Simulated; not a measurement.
**C₃H₄ClN: single points with varied inputs**

Aim: run C₃H₄ClN under a spread of inputs, and see what each costs and gives.

Program: an electronic-structure code, Gaussian basis. Level of theory: the settings change from run to run. These are calculated values, not measurements.

## Step 1: The geometry

The structure was relaxed beforehand with PBE0-D4 in a triple-zeta def2 set.

SMILES `N=C1CC1Cl`, 9 atoms, charge 0, spin multiplicity 1.

Atoms are counted from 1 here; the program's logs count them from 0.

Bond lengths: N1–C2 1.250 Å, N1–H6 1.022 Å, C2–C3 1.457 Å, C2–C4 1.464 Å, C3–C4 1.534 Å, C3–H7 1.086 Å, C3–H8 1.086 Å, C4–Cl5 1.750 Å, C4–H9 1.084 Å. Angles: C2–N1–H6 110.6°, N1–C2–C3 145.6°, N1–C2–C4 150.9°, C3–C2–C4 63.4°, C2–C3–C4 58.5°, C2–C3–H7 116.9°, C2–C3–H8 120.7°, C4–C3–H7 117.3°, C4–C3–H8 116.8°, H7–C3–H8 115.0°, C2–C4–C3 58.1°, C2–C4–Cl5 120.2°, C2–C4–H9 119.3°, C3–C4–Cl5 120.3°, C3–C4–H9 117.1°, Cl5–C4–H9 112.1°.

## Step 2: PBE-QIDH/ANO-RCC-VTZP

in.yaml reads:

```yaml
crystal:
  periodic: [false, false, false]
  atoms:
    - {symbol: N, position_ang: [0.080151, 1.381953, -1.331407]}
    - {symbol: C, position_ang: [0.128941, 0.500011, -0.446695]}
    - {symbol: C, position_ang: [0.860197, -0.653011, 0.061425]}
    - {symbol: C, position_ang: [-0.466572, -0.206528, 0.688681]}
    - {symbol: Cl, position_ang: [-1.913607, -1.165082, 0.468508]}
    - {symbol: H, position_ang: [-0.779865, 1.927656, -1.247322]}
    - {symbol: H, position_ang: [0.845014, -1.551666, -0.547513]}
    - {symbol: H, position_ang: [1.754687, -0.520371, 0.661952]}
    - {symbol: H, position_ang: [-0.420645, 0.240635, 1.675170]}
basis:
  gaussian: {orbitals: ANO-RCC-VTZP}
hamiltonian: {xc: {name: PBE-QIDH}}
output: {forces: true}
```

Launch:

```bash
$ dft run in.yaml --threads 2 --pin off --events-out ev --progress --plain --max-ram 4352MiB
```

Output, cut to the lines that bear on the results:

```text
Functional definition: PBE-QIDH
  name "PBE-QIDH"
  cite "Brémond, Sancho-García, Pérez-Jiménez & Adamo, J. Chem. Phys. 141, 031101 (2014) doi:10.1063/1.4890314"
  cite "Perdew, Burke & Ernzerhof, Phys. Rev. Lett. 77, 3865 (1996) doi:10.1103/PhysRevLett.77.3865"
[...]
1239 factors; integrals over basis functions are off by at most 1.1e-3 eV
[...]
mean field -17208.16209722 eV, -632.3882929615 hartree, gradient 7.9e-6 eV, S^2 0.000000; 0 other end points of the search recorded, 0 dependent functions left out
9 core orbitals not correlated: weight in the atoms' cores, before any rotation towards them, 1.000 or more for the frozen orbitals, at most 0.000 for the correlated occupied ones
reference -17208.16211487 eV, -632.3882936104 hartree; 14, 14 occupied and 187, 187 virtual orbitals, 1239 factors
second order -27.02130887 eV of doubles, -0.00000000 eV of singles
[...]
Total energy: -17217.16921783 eV, -632.7192985388 hartree
Relativity: scalar
Atom 0 at     0.080151     1.381953    -1.331407 Å, force    -0.194927     0.100003     0.052369 eV/Å
Atom 1 at     0.128941     0.500011    -0.446695 Å, force    -0.021835    -0.066926     0.042050 eV/Å
Atom 2 at     0.860197    -0.653011     0.061425 Å, force     0.088755    -0.090339    -0.003987 eV/Å
Atom 3 at    -0.466572    -0.206528     0.688681 Å, force    -0.035220     0.041792     0.099603 eV/Å
Atom 4 at    -1.913607    -1.165082     0.468508 Å, force     0.163498     0.088267    -0.000829 eV/Å
Atom 5 at    -0.779865     1.927656    -1.247322 Å, force     0.214005    -0.157033     0.002975 eV/Å
Atom 6 at     0.845014    -1.551666    -0.547513 Å, force    -0.028152     0.172654     0.110079 eV/Å
Atom 7 at     1.754687    -0.520371     0.661952 Å, force    -0.183497    -0.004243    -0.105480 eV/Å
Atom 8 at    -0.420645     0.240635     1.675170 Å, force    -0.002627    -0.084175    -0.196780 eV/Å
Dipole moment:     0.099033    -0.001450     0.349385 e Å
```

It took 31 s on 2 threads of AMD EPYC 7B13, shared host; peak memory 0.78 GiB.

Largest force 0.265 eV/Å, dipole 1.74 D.

## Step 3: CAM-B3LYP/def2-TZVPP

Edit in.yaml of step 2 so:

```diff
@@ -13,4 +13,3 @@
 basis:
-  gaussian: {orbitals: ANO-RCC-VTZP}
-hamiltonian: {xc: {name: PBE-QIDH}}
-output: {forces: true}
+  gaussian: {orbitals: def2-TZVPP}
+hamiltonian: {xc: {name: CAM-B3LYP}}
```

Launched as before.

Output, cut to the lines that bear on the results:

```text
Functional definition: CAM-B3LYP
  name "CAM-B3LYP"
  cite "Yanai, Tew & Handy, Chem. Phys. Lett. 393, 51 (2004) doi:10.1016/j.cplett.2004.06.011"
  cite "Iikura, Tsuneda, Yanai & Hirao, J. Chem. Phys. 115, 3540 (2001) doi:10.1063/1.1383587"
  cite "Becke, Phys. Rev. A 38, 3098 (1988) doi:10.1103/PhysRevA.38.3098"
  cite "Lee, Yang & Parr, Phys. Rev. B 37, 785 (1988) doi:10.1103/PhysRevB.37.785"
  cite "Vosko, Wilk & Nusair, Can. J. Phys. 58, 1200 (1980) doi:10.1139/p80-159"
[...]
  # Exact exchange under (alpha + beta erf(omega r))/r, Becke's under what is left of 1/r.
[...]
1244 factors; their error is unknown
284 factors; integrals over basis functions are off by at most 1.1e-5 eV
[...]
mean field -17186.82706595 eV, -631.6042450240 hartree, gradient 7.2e-5 eV, S^2 0.000000; 0 other end points of the search recorded, 0 dependent functions left out
reference -17186.82718688 eV, -631.6042494678 hartree; 23, 23 occupied and 199, 199 virtual orbitals, 1244 factors
Total energy: -17186.82718688 eV, -631.6042494678 hartree
```

Wall time 3.4 s (2 threads of AMD EPYC 7B13, shared host); peak memory 0.47 GiB.

## Step 4: r2SCAN50/STO-3G

Options: multiplicity 3, density fitting with cc-pVTZ-jkfit, D3(BJ) dispersion.

Edit in.yaml of step 3 so:

```diff
@@ -13,3 +13,5 @@
 basis:
-  gaussian: {orbitals: def2-TZVPP}
-hamiltonian: {xc: {name: CAM-B3LYP}}
+  gaussian: {orbitals: STO-3G, fitting: {mean_field: cc-pVTZ-jkfit}}
+magnetization: {spin_polarized: true, initial_magnetization: 2}
+hamiltonian: {xc: {name: r2SCAN50}, dispersion: d3bj}
+output: {forces: true}
```

Launched as before.

Output, cut to the lines that bear on the results:

```text
Warning: the engine holds no damping parameters fitted to this dispersion correction and functional, so the run takes those fitted to r2scan50 beside the three-body term, which d3bj leaves out (hamiltonian.dispersion, under Limitations)
Functional definition: r2SCAN50
  name "r2SCAN50"
  cite "Bursch, Neugebauer, Ehlert & Grimme, J. Chem. Phys. 156, 134105 (2022) doi:10.1063/5.0086040"
  cite "Furness, Kaplan, Ning, Perdew & Sun, J. Phys. Chem. Lett. 11, 8208 (2020) doi:10.1021/acs.jpclett.0c02405"
  cite "Furness, Kaplan, Ning, Perdew & Sun, J. Phys. Chem. Lett. 11, 9248 (2020) doi:10.1021/acs.jpclett.0c03077"
  parent r2scan
[...]
557 factors; integrals over basis functions are off by at most 8.0e-4 eV
[...]
mean field -16985.20951278 eV, -624.1949366063 hartree, gradient 1.1e-5 eV, S^2 2.005866; 2 other end points of the search recorded, 0 dependent functions left out
[...]
reference -16985.20951604 eV, -624.1949367259 hartree; 24, 22 occupied and 9, 11 virtual orbitals, 557 factors
Total energy: -16985.27799184 eV, -624.1974531650 hartree
Atom 0 at     0.080151     1.381953    -1.331407 Å, force    -2.096802     5.148559    -3.540087 eV/Å
Atom 1 at     0.128941     0.500011    -0.446695 Å, force     2.710042    -6.351791     5.402889 eV/Å
Atom 2 at     0.860197    -0.653011     0.061425 Å, force    -0.881141    -0.061658     0.092759 eV/Å
Atom 3 at    -0.466572    -0.206528     0.688681 Å, force     2.368138     1.133950    -0.771061 eV/Å
Atom 4 at    -1.913607    -1.165082     0.468508 Å, force    -1.846867    -1.245462    -0.082859 eV/Å
Atom 5 at    -0.779865     1.927656    -1.247322 Å, force    -0.308258     1.623174    -1.702707 eV/Å
Atom 6 at     0.845014    -1.551666    -0.547513 Å, force     0.068357    -0.400794     0.130568 eV/Å
Atom 7 at     1.754687    -0.520371     0.661952 Å, force     0.278886     0.024878     0.038270 eV/Å
Atom 8 at    -0.420645     0.240635     1.675170 Å, force    -0.292354     0.129144     0.432227 eV/Å
Dipole moment:     0.205190     0.365667     0.008689 e Å
```

Wall time 3 s (2 threads of AMD EPYC 7B13, shared host).

Largest force 8.768 eV/Å, dipole 2.01 D, ⟨S²⟩ 2.006.

## Step 5: HF/x2c-TZVPPall

Edit in.yaml of step 4 so:

```diff
@@ -13,5 +13,4 @@
 basis:
-  gaussian: {orbitals: STO-3G, fitting: {mean_field: cc-pVTZ-jkfit}}
-magnetization: {spin_polarized: true, initial_magnetization: 2}
-hamiltonian: {xc: {name: r2SCAN50}, dispersion: d3bj}
+  gaussian: {orbitals: x2c-TZVPPall}
+hamiltonian: {xc: {name: HF}}
 output: {forces: true}
```

The command is unchanged.

Output, cut to the lines that bear on the results:

```text
Functional definition: HF
  name "HF"
  cite "Fock, Z. Phys. 61, 126 (1930) doi:10.1007/BF01340294"
  parent pbe
[...]
1468 factors; their error is unknown
[...]
mean field -17180.24826915 eV, -631.3624787008 hartree, gradient 2.2e-5 eV, S^2 0.000000; 0 other end points of the search recorded, 0 dependent functions left out
[...]
reference -17180.24826915 eV, -631.3624787008 hartree; 23, 23 occupied and 199, 199 virtual orbitals, 1468 factors
Total energy: -17180.24826915 eV, -631.3624787008 hartree
Relativity: scalar
Atom 0 at     0.080151     1.381953    -1.331407 Å, force    -0.666897    -0.460761     1.027816 eV/Å
Atom 1 at     0.128941     0.500011    -0.446695 Å, force     0.023006     0.726612    -0.817587 eV/Å
Atom 2 at     0.860197    -0.653011     0.061425 Å, force     0.218173    -0.262068     0.018037 eV/Å
Atom 3 at    -0.466572    -0.206528     0.688681 Å, force     0.193629     0.281375     0.272210 eV/Å
Atom 4 at    -1.913607    -1.165082     0.468508 Å, force    -0.073892    -0.038854    -0.004184 eV/Å
Atom 5 at    -0.779865     1.927656    -1.247322 Å, force     0.658428    -0.401403    -0.063291 eV/Å
Atom 6 at     0.845014    -1.551666    -0.547513 Å, force     0.005693     0.335189     0.235169 eV/Å
Atom 7 at     1.754687    -0.520371     0.661952 Å, force    -0.326150    -0.014025    -0.232941 eV/Å
Atom 8 at    -0.420645     0.240635     1.675170 Å, force    -0.031990    -0.166065    -0.435228 eV/Å
Dipole moment:     0.095865    -0.022934     0.389647 e Å
```

Run time: 3.7 s. Hardware: 2 threads of AMD EPYC 7B13, shared host; peak memory 0.61 GiB.

Largest force 1.309 eV/Å, dipole 1.93 D.

## Step 6: RPBE/aug-cc-pVDZ

Set apart from the defaults: high accuracy.

Edit in.yaml of step 5 so:

```diff
@@ -13,4 +13,4 @@
 basis:
-  gaussian: {orbitals: x2c-TZVPPall}
-hamiltonian: {xc: {name: HF}}
-output: {forces: true}
+  gaussian: {orbitals: aug-cc-pVDZ}
+hamiltonian: {xc: {name: RPBE}}
+accuracy: high
```

The command is unchanged.

Output:

```text
Functional definition: RPBE
  name "RPBE"
  cite "Hammer, Hansen & Nørskov, Phys. Rev. B 59, 7413 (1999) doi:10.1103/PhysRevB.59.7413"
  cite "Perdew, Burke & Ernzerhof, Phys. Rev. Lett. 77, 3865 (1996) doi:10.1103/PhysRevLett.77.3865"
  parameter kappa = 0.804
  parameter beta = 0.06672455060314922
  exchange = rpbe_x(kappa = kappa, mu = beta*pi^2/3)
  correlation = pbe_c(beta = beta)
3028 factors; integrals over basis functions are off by at most 3.9e-9 eV
mean field evaluation 1: about -17172.5008 eV, gradient 7.5e1 eV
mean field evaluation 2: about -17089.6767 eV, gradient 1.6e2 eV
mean field evaluation 4: about -17185.1596 eV, gradient 2.7e1 eV
mean field evaluation 8: about -17186.8334 eV, gradient 1.5e-1 eV
mean field evaluation 16: about -17186.8279 eV, gradient 5.9e-5 eV
mean field -17186.82794753 eV, -631.6042774214 hartree, gradient 3.2e-8 eV, S^2 0.000000; 0 other end points of the search recorded, 0 dependent functions left out
reference -17186.82795508 eV, -631.6042776988 hartree; 23, 23 occupied and 132, 132 virtual orbitals, 3028 factors
Total energy: -17186.82795508 eV, -631.6042776988 hartree
```

It took 8 s on 2 threads of AMD EPYC 7B13, shared host; peak memory 0.63 GiB.

## Step 7: r2SCAN50/ANO-RCC-VTZP

Options: D4 dispersion, high accuracy, the search for lower states set to light.

Edit in.yaml of step 6 so:

```diff
@@ -13,4 +13,5 @@
 basis:
-  gaussian: {orbitals: aug-cc-pVDZ}
-hamiltonian: {xc: {name: RPBE}}
+  gaussian: {orbitals: ANO-RCC-VTZP}
+hamiltonian: {xc: {name: r2SCAN50}, dispersion: d4}
 accuracy: high
+scf: {lower_state_search: light}
```

Launched as before.

Output, cut to the lines that bear on the results:

```text
Functional definition: r2SCAN50
  name "r2SCAN50"
  cite "Bursch, Neugebauer, Ehlert & Grimme, J. Chem. Phys. 156, 134105 (2022) doi:10.1063/5.0086040"
  cite "Furness, Kaplan, Ning, Perdew & Sun, J. Phys. Chem. Lett. 11, 8208 (2020) doi:10.1021/acs.jpclett.0c02405"
  cite "Furness, Kaplan, Ning, Perdew & Sun, J. Phys. Chem. Lett. 11, 9248 (2020) doi:10.1021/acs.jpclett.0c03077"
  parent r2scan
[...]
3944 factors; integrals over basis functions are off by at most 3.6e-9 eV
[...]
mean field -17224.99637998 eV, -633.0069414424 hartree, gradient 4.7e-8 eV, S^2 0.000000; 0 other end points of the search recorded, 0 dependent functions left out
reference -17224.99638110 eV, -633.0069414837 hartree; 23, 23 occupied and 187, 187 virtual orbitals, 3944 factors
Total energy: -17225.05617040 eV, -633.0091386999 hartree
Relativity: scalar
```

Wall time 88 s (2 threads of AMD EPYC 7B13, shared host); peak memory 1.5 GiB.

## Step 8: B3LYP/def2-SVP

Set apart from the defaults: D4 dispersion, the search for lower states set to light.

Edit in.yaml of step 7 so:

```diff
@@ -13,5 +13,4 @@
 basis:
-  gaussian: {orbitals: ANO-RCC-VTZP}
-hamiltonian: {xc: {name: r2SCAN50}, dispersion: d4}
-accuracy: high
+  gaussian: {orbitals: def2-SVP}
+hamiltonian: {xc: {name: B3LYP}, dispersion: d4}
 scf: {lower_state_search: light}
```

The command is unchanged.

Output, cut to the lines that bear on the results:

```text
Functional definition: B3LYP
  name "B3LYP"
  cite "Stephens, Devlin, Chabalowski & Frisch, J. Phys. Chem. 98, 11623 (1994) doi:10.1021/j100096a001"
  cite "Becke, Phys. Rev. A 38, 3098 (1988) doi:10.1103/PhysRevA.38.3098"
  cite "Lee, Yang & Parr, Phys. Rev. B 37, 785 (1988) doi:10.1103/PhysRevB.37.785"
  cite "Vosko, Wilk & Nusair, Can. J. Phys. 58, 1200 (1980) doi:10.1139/p80-159"
[...]
1084 factors; their error is unknown
[...]
mean field -17179.68057044 eV, -631.3416161580 hartree, gradient 2.7e-5 eV, S^2 0.000000; 0 other end points of the search recorded, 0 dependent functions left out
reference -17179.68080260 eV, -631.3416246897 hartree; 23, 23 occupied and 71, 71 virtual orbitals, 1084 factors
Total energy: -17179.98557690 eV, -631.3528249385 hartree
```

Run time: 1.2 s. Hardware: 2 threads of AMD EPYC 7B13, shared host.

## Step 9: B3LYP5/cc-pVTZ-DK

This run has high accuracy.

Edit in.yaml of step 8 so:

```diff
@@ -13,4 +13,5 @@
 basis:
-  gaussian: {orbitals: def2-SVP}
-hamiltonian: {xc: {name: B3LYP}, dispersion: d4}
-scf: {lower_state_search: light}
+  gaussian: {orbitals: cc-pVTZ-DK}
+hamiltonian: {xc: {name: B3LYP5}}
+accuracy: high
+output: {forces: true}
```

Launched as before.

Output, cut to the lines that bear on the results:

```text
Functional definition: B3LYP5
  name "B3LYP5"
  cite "Stephens, Devlin, Chabalowski & Frisch, J. Phys. Chem. 98, 11623 (1994) doi:10.1021/j100096a001"
  cite "Becke, Phys. Rev. A 38, 3098 (1988) doi:10.1103/PhysRevA.38.3098"
  cite "Lee, Yang & Parr, Phys. Rev. B 37, 785 (1988) doi:10.1103/PhysRevB.37.785"
  cite "Vosko, Wilk & Nusair, Can. J. Phys. 58, 1200 (1980) doi:10.1139/p80-159"
[...]
3659 factors; integrals over basis functions are off by at most 3.5e-9 eV
[...]
mean field -17225.39657236 eV, -633.0216482412 hartree, gradient 2.6e-8 eV, S^2 0.000000; 0 other end points of the search recorded, 0 dependent functions left out
[...]
reference -17225.39661285 eV, -633.0216497292 hartree; 23, 23 occupied and 187, 187 virtual orbitals, 3659 factors
Total energy: -17225.39661285 eV, -633.0216497292 hartree
Relativity: scalar
Atom 0 at     0.080151     1.381953    -1.331407 Å, force     0.005113     0.132515    -0.138710 eV/Å
Atom 1 at     0.128941     0.500011    -0.446695 Å, force     0.004854     0.048634     0.008907 eV/Å
Atom 2 at     0.860197    -0.653011     0.061425 Å, force     0.309304    -0.200975    -0.042285 eV/Å
Atom 3 at    -0.466572    -0.206528     0.688681 Å, force     0.225900     0.326134     0.282252 eV/Å
Atom 4 at    -1.913607    -1.165082     0.468508 Å, force    -0.508491    -0.321447    -0.032223 eV/Å
Atom 5 at    -0.779865     1.927656    -1.247322 Å, force    -0.021295     0.039116    -0.020636 eV/Å
Atom 6 at     0.845014    -1.551666    -0.547513 Å, force     0.029005     0.039785     0.047094 eV/Å
Atom 7 at     1.754687    -0.520371     0.661952 Å, force    -0.031129    -0.026047    -0.040549 eV/Å
Atom 8 at    -0.420645     0.240635     1.675170 Å, force    -0.013261    -0.037715    -0.063849 eV/Å
Dipole moment:     0.094561     0.005259     0.336259 e Å
```

Run time: 20 s. Hardware: 2 threads of AMD EPYC 7B13, shared host; peak memory 1.3 GiB.

Largest force 0.602 eV/Å, dipole 1.68 D.

## Step 10: CAM-B3LYP/cc-pVTZ-DK

Set apart from the defaults: atoms shaken by 0.03 Å, density fitting with cc-pVTZ-jkfit, D3(BJ) with three-body dispersion, the search for lower states set to light.

in.yaml reads:

```yaml
crystal:
  periodic: [false, false, false]
  atoms:
    - {symbol: N, position_ang: [0.070584, 1.353319, -1.316540]}
    - {symbol: C, position_ang: [0.134850, 0.507576, -0.439424]}
    - {symbol: C, position_ang: [0.860661, -0.630620, 0.052378]}
    - {symbol: C, position_ang: [-0.507847, -0.170315, 0.660368]}
    - {symbol: Cl, position_ang: [-1.887144, -1.170531, 0.456812]}
    - {symbol: H, position_ang: [-0.783842, 1.896877, -1.190792]}
    - {symbol: H, position_ang: [0.819330, -1.556563, -0.571215]}
    - {symbol: H, position_ang: [1.699385, -0.529617, 0.662326]}
    - {symbol: H, position_ang: [-0.413368, 0.240228, 1.706054]}
basis:
  gaussian: {orbitals: cc-pVTZ-DK, fitting: {mean_field: cc-pVTZ-jkfit}}
hamiltonian: {xc: {name: CAM-B3LYP}, dispersion: d3bjatm}
scf: {lower_state_search: light}
output: {forces: true}
```

Same command.

Output, cut to the lines that bear on the results:

```text
Functional definition: CAM-B3LYP
  name "CAM-B3LYP"
  cite "Yanai, Tew & Handy, Chem. Phys. Lett. 393, 51 (2004) doi:10.1016/j.cplett.2004.06.011"
  cite "Iikura, Tsuneda, Yanai & Hirao, J. Chem. Phys. 115, 3540 (2001) doi:10.1063/1.1383587"
  cite "Becke, Phys. Rev. A 38, 3098 (1988) doi:10.1103/PhysRevA.38.3098"
  cite "Lee, Yang & Parr, Phys. Rev. B 37, 785 (1988) doi:10.1103/PhysRevB.37.785"
  cite "Vosko, Wilk & Nusair, Can. J. Phys. 58, 1200 (1980) doi:10.1139/p80-159"
[...]
  # Exact exchange under (alpha + beta erf(omega r))/r, Becke's under what is left of 1/r.
[...]
557 factors; integrals over basis functions are off by at most 7.0e-1 eV
557 factors; integrals over basis functions are off by at most 1.9e-6 eV
[...]
mean field -17227.36407295 eV, -633.0939525540 hartree, gradient 4.0e-5 eV, S^2 0.000000; 0 other end points of the search recorded, 0 dependent functions left out
[...]
Total energy: -17227.51696650 eV, -633.0995712886 hartree
Relativity: scalar
Atom 0 at     0.070584     1.353319    -1.316540 Å, force    -0.201144     1.751692    -1.383023 eV/Å
Atom 1 at     0.134850     0.507576    -0.439424 Å, force     0.035466    -0.882515     0.767099 eV/Å
Atom 2 at     0.860661    -0.630620     0.052378 Å, force    -1.463672    -1.469232    -1.069203 eV/Å
Atom 3 at    -0.507847    -0.170315     0.660368 Å, force     1.424116     0.197708     2.073398 eV/Å
Atom 4 at    -1.887144    -1.170531     0.456812 Å, force    -0.877794    -0.395251    -0.183788 eV/Å
Atom 5 at    -0.783842     1.896877    -1.190792 Å, force    -0.020658     0.070735    -0.271305 eV/Å
Atom 6 at     0.819330    -1.556563    -0.571215 Å, force     0.109638     0.915133     0.591252 eV/Å
Atom 7 at     1.699385    -0.529617     0.662326 Å, force     1.232960     0.177838     0.847081 eV/Å
Atom 8 at    -0.413368     0.240228     1.706054 Å, force    -0.238912    -0.366107    -1.371511 eV/Å
Dipole moment:     0.073299     0.000005     0.354069 e Å
```

It took 3.8 s on 2 threads of AMD EPYC 7B13, shared host; peak memory 0.5 GiB.

Largest force 2.523 eV/Å, dipole 1.74 D.

## Step 11: The runs in one table

| level | charge | multiplicity | geometry | functions | energy (eV) | time |
| --- | --- | --- | --- | --- | --- | --- |
| PBE-QIDH/ANO-RCC-VTZP | 0 | 1 | relaxed | 210 | -17217.169 | 31 s |
| CAM-B3LYP/def2-TZVPP | 0 | 1 | relaxed | 222 | -17186.827 | 3.4 s |
| r2SCAN50/STO-3G | 0 | 3 | relaxed | 33 | -16985.278 | 3 s |
| HF/x2c-TZVPPall | 0 | 1 | relaxed | 222 | -17180.248 | 3.7 s |
| RPBE/aug-cc-pVDZ | 0 | 1 | relaxed | 155 | -17186.828 | 8 s |
| r2SCAN50/ANO-RCC-VTZP | 0 | 1 | relaxed | 210 | -17225.056 | 88 s |
| B3LYP/def2-SVP | 0 | 1 | relaxed | 94 | -17179.986 | 1.2 s |
| B3LYP5/cc-pVTZ-DK | 0 | 1 | relaxed | 210 | -17225.397 | 20 s |
| CAM-B3LYP/cc-pVTZ-DK | 0 | 1 | shaken | 210 | -17227.517 | 3.8 s |

## Step 12: What came out

| quantity | value |
| --- | --- |
| runs | 9 |
| quickest | B3LYP/def2-SVP, 1.2 s |
| slowest | r2SCAN50/ANO-RCC-VTZP, 88 s |
| spread of total energies, same state and geometry | 45.4 eV |
| dipole, same state and geometry | 1.68 to 1.93 D |

In words: r2SCAN50/ANO-RCC-VTZP took 73 times as long as B3LYP/def2-SVP. The jobs differ in tasks and options as well as level. The totals spread over 45 eV; they can't be compared across methods or bases. Some of these runs are scalar-relativistic and others not, which shifts the totals of all-electron atoms past neon by eV; core potentials, where a basis has them, take the core out of the total altogether. At the PBE0-D4/def2-TZVP geometry and in the same state, runs without warnings or point charges leave forces up to 1.31 eV/Å (HF/x2c-TZVPPall), against 2.5 eV/Å where the atoms were moved. At that geometry and state the dipole changes by 15 % between the lowest and highest value.
